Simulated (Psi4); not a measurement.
**C3H4 (SMILES C#CC): wB97M-V/def2-SVPD**

Aim: the vertical ionisation energy of C3H4 at wB97M-V/def2-SVPD, from 2 runs. 

The results are computed with Psi4 1.11.

3 further runs of the same task are left out: 3 set aside as unsound or not needed.

**Experimental background.**

From NIST CCCBDB, for the gas: dipole moment 0.78 D.

The results are compared with them further down.

## (1) The molecule

C3H4 has 7 atoms, charge 0, and is taken as a singlet. SMILES: `C#CC`. The coordinates come from a PBE0-D4/def2-TZVP relaxation.

Bond lengths: C1–C2 1.200 Å, C2–C3 1.449 Å, C1–H4 1.064 Å, C3–H5 1.093 Å, C3–H6 1.093 Å, C3–H7 1.093 Å. Angles: C1–C2–C3 180.0°, C2–C1–H4 180.0°, C2–C3–H5 110.9°, C2–C3–H6 110.9°, C2–C3–H7 110.9°, H5–C3–H6 108.0°, H5–C3–H7 108.0°, H6–C3–H7 108.0°.

## (2) The energy at wB97M-V/def2-SVPD

Contents of input.dat:

```
memory 2200 mb

molecule {
  0 1
  C     -1.347190    -0.669570    -0.791960
  C     -0.396330    -0.196990    -0.233110
  C      0.752130     0.373790     0.442180
  H     -2.190260    -1.088470    -1.287720
  H      1.261230     1.096880    -0.199350
  H      0.449670     0.887820     1.357540
  H      1.470770    -0.403460     0.712420
  units angstrom
  symmetry c1
  no_reorient
  no_com
}

set puream true
set e_convergence 1e-09
set d_convergence 1e-08
set scf_type pk
set dft_radial_points 99
set dft_spherical_points 590

energy_value, wavefunction = energy('wb97m-v/def2-SVPD', return_wfn=True)
```

Started as:

```
$ psi4 input.dat output.dat -n 1
```

output.dat:

```text
Psi4 1.11 release

   => Loading Basis Set <=

    Name: DEF2-SVPD
    Role: ORBITAL
    Keyword: BASIS

         ---------------------------------------------------------
                                   SCF
                              RKS Reference
                        1 Threads,   2098 MiB Core
         ---------------------------------------------------------

  ==> Geometry <==

    Molecular point group: c1
    Full point group: C1

    Geometry (in Angstrom), charge = 0, multiplicity = 1:

       Center              X                  Y                   Z               Mass
    ------------   -----------------  -----------------  -----------------  -----------------
         C           -1.347190000000    -0.669570000000    -0.791960000000    12.000000000000
         C           -0.396330000000    -0.196990000000    -0.233110000000    12.000000000000
         C            0.752130000000     0.373790000000     0.442180000000    12.000000000000
         H           -2.190260000000    -1.088470000000    -1.287720000000     1.007825032230
         H            1.261230000000     1.096880000000    -0.199350000000     1.007825032230
         H            0.449670000000     0.887820000000     1.357540000000     1.007825032230
         H            1.470770000000    -0.403460000000     0.712420000000     1.007825032230

  Running in c1 symmetry.

  Rotational constants: A =      5.35043  B =      0.26677  C =      0.26677 [cm^-1]
  Rotational constants: A = 160401.92921  B =   7997.65399  C =   7997.65231 [MHz]
  Nuclear repulsion =   58.945343781628985

  Charge       = 0
  Multiplicity = 1
  Electrons    = 22
  Nalpha       = 11
  Nbeta        = 11

  ==> Algorithm <==

  SCF Algorithm Type is PK.
  DIIS enabled.
  MOM disabled.
  Fractional occupation disabled.
  Guess Type is SAD.
  Energy threshold   = 1.00e-09
  Density threshold  = 1.00e-08
  Integral threshold = 1.00e-12

  ==> Primary Basis <==

  Basis Set: DEF2-SVPD
    Blend: DEF2-SVPD
    Number of shells: 40
    Number of basis functions: 92
    Number of Cartesian functions: 98
    Spherical Harmonics?: true
    Max angular momentum: 2

  ==> DFT Potential <==

   => LibXC <=

    Version 7.1.2

   => Composite Functional: WB97M-V <=

    wB97M-V Hyb-GGA Exchange-Correlation Functional

    Deriv               =              1
    GGA                 =           TRUE
    Meta                =           TRUE

    Exchange Hybrid     =           TRUE
    MP2 Hybrid          =          FALSE

   => Exchange-Correlation Functionals <=

    1.0000   wB97M-V exchange-correlation functional

   => Exact (HF) Exchange <=

    0.8500            HF,LR [omega = 0.3000]
    0.1500               HF

   => LibXC Density Thresholds  <==

    XC_HYB_MGGA_XC_WB97M_V:  1.00E-13

   => VV10 Non-Local Parameters <=

    VV10 B              =     6.0000E+00
    VV10 C              =     1.0000E-02

   => Molecular Quadrature <=

    Radial Scheme          =       TREUTLER
    Pruning Scheme         =           NONE
    Nuclear Scheme         =       TREUTLER

    Blocking Scheme        =         OCTREE
    BS radius alpha        =              1
    Pruning alpha          =              1
    Radial Points          =             99
    Spherical Points       =            590
    Total Points           =         391603
    Total Blocks           =           2829
    Max Points             =            256
    Max Functions          =             92
    Weights Tolerance      =       1.00E-15

  ==> Integral Setup <==

  Using in-core PK algorithm.
   Calculation information:
      Number of atoms:                   7
      Number of AO shells:              40
      Number of primitives:             66
      Number of atomic orbitals:        98
      Number of basis functions:        92

      Integral cutoff                 1.00e-12
      Number of threads:                 1

  Performing in-core PK
  Using 27458343 doubles for integral storage.
  We computed 333816 shell quartets total.
  Whereas there are 336610 unique shell quartets.

  Computing range-separated integrals for PK
  We computed 333816 wK shell quartets total.
  Whereas there are 336610 wK unique shell quartets.

  ==> DiskJK: Disk-Based J/K Matrices <==

    J tasked:                  Yes
    K tasked:                  Yes
    wK tasked:                 Yes
    Omega:               3.000E-01
    Memory [MiB]:              546
    Schwarz Cutoff:          1E-12

  Cached 33.3% of DFT collocation blocks in 0.802 [GiB].

  Minimum eigenvalue in the overlap matrix is 3.6716105242E-05.
  Reciprocal condition number of the overlap matrix is 4.3723787452E-06.
    Using symmetric orthogonalization.

  ==> Pre-Iterations <==

  SCF Guess: Superposition of Atomic Densities via on-the-fly atomic UHF (no occupation information).

   -------------------------
    Irrep   Nso     Nmo
   -------------------------
     A         92      92
   -------------------------
    Total      92      92
   -------------------------

  ==> Iterations <==

                        Total Energy        Delta E     RMS |[F,P]|

   @RKS iter SAD:  -115.74429105350593   -1.15744e+02   0.00000e+00
   @RKS iter   1:  -116.38471120802370   -6.40420e-01   5.00230e-03 ADIIS/DIIS
   @RKS iter   2:  -116.46979093823924   -8.50797e-02   2.89234e-03 ADIIS/DIIS
   @RKS iter   3:  -116.50738518904471   -3.75943e-02   2.36532e-04 ADIIS/DIIS
   @RKS iter   4:  -116.50755797351465   -1.72784e-04   2.23471e-04 ADIIS/DIIS
   @RKS iter   5:  -116.50777254855470   -2.14575e-04   2.49311e-05 DIIS
   @RKS iter   6:  -116.50777653243175   -3.98388e-06   6.11044e-06 DIIS
   @RKS iter   7:  -116.50777672157591   -1.89144e-07   1.76054e-06 DIIS
   @RKS iter   8:  -116.50777673875052   -1.71746e-08   2.32182e-07 DIIS
   @RKS iter   9:  -116.50777673914310   -3.92575e-10   2.61583e-08 DIIS
   @RKS iter  10:  -116.50777673915167   -8.56915e-12   4.68927e-09 DIIS
  Energy and wave function converged.

  ==> Post-Iterations <==

   Electrons on quadrature grid:
      Ntotal   =   21.9999999533 ; deviation = -4.673e-08

    Orbital Energies [Eh]
    ---------------------

    Doubly Occupied:

       1A    -10.379716     2A    -10.362305     3A    -10.347563
       4A     -0.897801     5A     -0.814402     6A     -0.631418
       7A     -0.560687     8A     -0.538304     9A     -0.538303
      10A     -0.369089    11A     -0.369088

    Virtual:

      12A      0.063133    13A      0.094295    14A      0.121508
      15A      0.121510    16A      0.124784    17A      0.177993
      18A      0.177995    19A      0.202189    20A      0.202191
      21A      0.213148    22A      0.253328    23A      0.253330
      24A      0.280744    25A      0.327631    26A      0.327648
      27A      0.338677    28A      0.340609    29A      0.340628
      30A      0.381426    31A      0.392916    32A      0.392919
      33A      0.397908    34A      0.407939    35A      0.412989
      36A      0.442923    37A      0.448839    38A      0.448858
      39A      0.482014    40A      0.487182    41A      0.487211
      42A      0.551534    43A      0.551544    44A      0.554315
      45A      0.554330    46A      0.564824    47A      0.613010
      48A      0.613019    49A      0.701390    50A      0.907083
      51A      0.925215    52A      0.925216    53A      1.011912
      54A      1.013271    55A      1.013282    56A      1.082413
      57A      1.082441    58A      1.093078    59A      1.116800
      60A      1.167474    61A      1.252642    62A      1.252685
      63A      1.266157    64A      1.462598    65A      1.596334
      66A      1.596342    67A      1.625174    68A      1.625179
      69A      1.672486    70A      1.735534    71A      1.792603
      72A      1.792624    73A      1.869400    74A      1.869403
      75A      2.013885    76A      2.013899    77A      2.125778
      78A      2.125802    79A      2.152462    80A      2.224331
      81A      2.224374    82A      2.301507    83A      2.438528
      84A      2.558504    85A      2.558541    86A      2.807845
      87A      3.001573    88A      3.001604    89A      3.153725
      90A      3.153742    91A      3.220879    92A      3.976896

    Final Occupation by Irrep:
              A
    DOCC [    11 ]
    NA   [    11 ]
    NB   [    11 ]

  @RKS Final Energy:  -116.50777673915167

   => Energetics <=

    Nuclear Repulsion Energy =             58.9453437816289849
    One-Electron Energy =                -271.6745313582656536
    Two-Electron Energy =                 108.3844335926594482
    DFT Exchange-Correlation Energy =     -12.2515828087796752
    Empirical Dispersion Energy =           0.0000000000000000
    VV10 Nonlocal Energy =                  0.0885600536052243
    Total Energy =                       -116.5077767391516659

Computation Completed

Properties will be evaluated at   0.000000,   0.000000,   0.000000 [a0]

Properties computed using the SCF density matrix

 Multipole Moments:

 ------------------------------------------------------------------------------------
     Multipole            Electronic (a.u.)      Nuclear  (a.u.)        Total (a.u.)
 ------------------------------------------------------------------------------------

 L = 1.  Multiply by 2.5417464519 to convert [e a0] to [Debye]
 Dipole X            :          9.6107876           -9.3672401            0.2435474
 Dipole Y            :          4.7770861           -4.6560017            0.1210844
 Dipole Z            :          5.6506882           -5.5075123            0.1431759
 Magnitude           :                                                    0.3073697

 ------------------------------------------------------------------------------------

	total time  =         73 seconds =       1.22 minutes

    Psi4 run time: 0:01:14.00
```

Wall time 75 s (1 thread of AMD EPYC 9R45 (Zen 5), shared host); peak memory 1.3 GiB.

(Part 1 of 2 ends here.)
